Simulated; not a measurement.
# Computed properties of Ge

Ge (diamond, Fd-3m), a = 5.622 Å, b = 5.622 Å, c = 5.622 Å, α = 90.00°, β = 90.00°, γ = 90.00°; the cell used has 2 atoms.

Space group Fd-3m (No. 227), diamond; conventional cell a = 5.6220 Å, b = 5.6220 Å, c = 5.6220 Å, α = 90.00°, β = 90.00°, γ = 90.00°.

Method: LDA (plane waves, PAW). Geometry: relaxed at this level of theory. Other levels are named where they apply.

Cell and energy:

| Quantity | Value |
|---|---|
| Volume per atom | 22.21 Å³ |
| Density | 5.43 g/cm³ |

Electronic structure:

| Property | Result |
|---|---|
| Electronic character | no gap, with almost no states at the Fermi level (zero-gap or semimetallic) |
| Density of states at the Fermi level | 0.00 states/eV per atom (mean over ±0.08 eV) |

Mechanics:

| Property | Value |
|---|---|
| Bulk modulus (Birch–Murnaghan fit) | 71.7 GPa |
| Pressure derivative B′ | 4.9 |
| Elastic constants (relaxed ions, GPa) | C11 = 121, C12 = 47.1, C44 = 61.5 |
| Mechanical stability | stable (all eigenvalues of C positive) |
| Hill bulk and shear moduli | 71.7 and 50.1 GPa |
| Young's modulus | 122 GPa |
| Poisson's ratio | 0.22 |
| Debye temperature from the elastic constants | 356 K |

Phonons:

| Quantity | Result |
|---|---|
| Highest zone-centre frequency | 288 cm⁻¹ |
| Zone-centre stability | no imaginary mode at Γ |

Measured values beside these (the calculation is for a static lattice, so differences also hold thermal and zero-point effects unless the basis says static lattice):

| quantity | measured | LDA | basis and source |
|---|---|---|---|
| gap (eV) | 0.79 | 0.00 (no spin–orbit coupling) | static lattice; measured zero-point renormalisation of 52 meV added back; as given in Anna Miglio, Véronique Brousseau-Couture, Emile Godbout et al., npj Computational Materials (2020), arXiv:2011.12765 |
| a (Å) | 5.644 | 5.622 | static lattice; 0 K; static lattice: zero-point anharmonic expansion removed; as given in Daniel Mejia-Rodriguez, S. B. Trickey, Physical review. B. (2018), arXiv:1807.09216 |
| B₀ (GPa) | 77.3 | 71.7 | static lattice; 0 K; low-temperature value with the zero-point effect removed; as given in arXiv:2110.11888 |
| K_Hill (GPa) | 75.8 | 71.7 | temperature not stated; as given in Cormac Toher, Corey Oses, Jose J. Plata et al., Physical Review Materials (2017), arXiv:1611.05714 |
| G_Hill (GPa) | 55.3 | 50.1 | temperature not stated; as given in Cormac Toher, Corey Oses, Jose J. Plata et al., Physical Review Materials (2017), arXiv:1611.05714 |
| C11 (GPa) | 131 | 121 | 0 K or low temperature; as given in arXiv:2110.11888 |
| C12 (GPa) | 49.0 | 47.1 | 0 K or low temperature; as given in arXiv:2110.11888 |
| C44 (GPa) | 68.0 | 61.5 | 0 K or low temperature; as given in arXiv:2110.11888 |

The cell was relaxed with LDA under the symmetry of its start. The volume moved by -26 % from the start of the relaxation. As this level gives no gap, shear constants depend on the k-mesh and smearing (Fermi–Dirac, 0.1 eV here). As this level gives no gap, phonon frequencies hold no LO–TO term and depend on the k-mesh and smearing (Fermi–Dirac, 0.1 eV here). Spin–orbit coupling is left out wherever it is not named.

Potentials: the later of the program's two PAW sets.
